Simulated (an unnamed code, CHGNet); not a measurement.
## Volume per atom of 1T (CdI2-type) PdTe2: levels of theory against measurement

Reference value: 24.14 Å³/atom (measured, temperature not stated, no zero-point or thermal correction, from a published cell, pressure not stated; as tabulated in Pelayo et al. (2023), arXiv:2312.15371).

| level (code) | value (Å³/atom) | difference (%) |
|---|---|---|
| CHGNet 0.3.0 | 25.47 | +5.5 |
| LDA (unnamed code) | 23.37 | -3.2 |
| BLYP (unnamed code) | 28.33 | +17.4 |
| PBE (unnamed code) | 25.31 | +4.8 |
| PBEsol (unnamed code) | 23.89 | -1.0 |
| PBEsol+SOC (unnamed code) | 23.98 | -0.7 |
| revPBE (unnamed code) | 25.95 | +7.5 |
| RPBE (unnamed code) | 26.24 | +8.7 |
| PBE-D3(BJ) (unnamed code) | 23.87 | -1.1 |
| PBE-D4 (unnamed code) | 23.99 | -0.6 |
| PBEsol-D3(BJ) (unnamed code) | 22.76 | -5.7 |
| rVV10 (unnamed code) | 26.13 | +8.2 |

The levels aren't ranked against this reference (sources at odds).

The measured value isn't corrected to a static lattice, so vibrations enter the comparison. A static lattice is as a rule a little smaller than the measured one.  LDA: LDA has no dispersion term either, though it tends to give short spacings of layers, chains or molecules. BLYP, revPBE, RPBE: for a layered or molecular solid the relaxed cell lies over 5 % above the published volume, where the minimum can be shallow. BLYP, PBE, PBEsol, PBEsol+SOC, revPBE, RPBE: the cell comes from a level without a dispersion term, which matters for the spacing of layers, chains or molecules. The unnamed code's density-functional and Hartree–Fock values are scalar-relativistic unless marked +SOC, with PAW data made under PBE.

Machine-learned potentials (CHGNet 0.3.0) are trained on DFT data: a solid inside that data is no test of them.

Differences are worked out from the printed values.

The unnamed code is a quantum-chemistry and plane-wave program.
